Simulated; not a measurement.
Task: MgS (rock salt, Fm-3m) is relaxed with PBE (plane waves, PAW). What lattice parameters of the conventional cell result?

Result: a = 5.230 Å.

Task: Is it a metal or does it have a gap at this level?

Result: A gap of 2.76 eV, indirect.

Measured, for comparison: a (Å) 5.188 [static lattice; 0 K; as given in Tamar Goldzak, Xiao Wang, Hong-Zhou Ye et al., The Journal of Chemical Physics (2022), arXiv:2208.04865] against 5.230. The calculation is for a static lattice.

Symmetry was held in the PBE relaxation; phonons on a q-mesh show no instability. The volume moved by -28 % from the start of the relaxation.

Potentials: the later of the program's two PAW sets.
